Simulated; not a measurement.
# Cr: computed property card

Cr:
```yaml
crystal:
  lattice:
    - [2.83229, 0.00000, 0.00000]
    - [0.00000, 2.83229, 0.00000]
    - [0.00000, 0.00000, 2.83229]
  atoms:
    - { symbol: Cr, position: [0.00000, 0.00000, 0.00000], spin: 0.9 }
    - { symbol: Cr, position: [0.50000, 0.50000, 0.50000], spin: -0.9 }
```

Space group Im-3m (No. 229), bcc (W type); conventional cell a = b = c = 2.8323 Å, α = β = γ = 90.00°.

Method: DFT-PBE+D3(BJ) with PAW potentials. Structure relaxed to zero pressure with the same functional. Other levels are named where they apply.

**Cell and energy**

| Property | Value |
|---|---|
| Volume per atom | 11.36 Å³ |
| Density | 7.60 g/cm³ |

**Electronic structure**

| Quantity | Value |
|---|---|
| Electronic character | metallic (no gap) |
| Density of states at the Fermi level | 0.33 states/eV per atom (mean over ±0.08 eV) |

**Magnetism**

| Item | Result |
|---|---|
| Magnetic order | antiferromagnetic |
| Net moment | 0.00 μB per atom |

**Mechanics**

| Property | Result |
|---|---|
| Bulk modulus (Birch–Murnaghan fit) | 216 GPa |
| Pressure derivative B′ | 6.6 |

Measured values beside these (the calculation is for a static lattice, so differences also hold thermal and zero-point effects unless the basis says static lattice):

| quantity | measured | PBE+D3(BJ) | basis and source |
|---|---|---|---|
| a (Å) | 2.877 | 2.832 | static lattice; 0 K; corrected for temperature and zero-point phonon effects; as given in H. Levämäki, M. P. J. Punkkinen, K. Kokko et al., Physical Review B (2014), arXiv:1402.3671 |
| B₀ (GPa) | 194 | 216 | static lattice; 0 K; corrected for temperature and zero-point phonon effects; sources disagree; as given in H. Levämäki, M. P. J. Punkkinen, K. Kokko et al., Physical Review B (2014), arXiv:1402.3671 |

The PBE+D3(BJ) relaxation kept the symmetry of its start, as lowered by the spin order. Magnetic state: antiferromagnetic, chosen from 3 collinear starts compared on coarse meshes (ties went to the first, and starts can fall back to one state), not a proven ground state. Textbook magnetic order: a spin-density-wave antiferromagnet. The pairwise dispersion correction was not fitted to metals. Point labels and valley counts follow the cell and symmetry of the run, lower than the named group.

Potentials: the later of the program's two PAW sets.
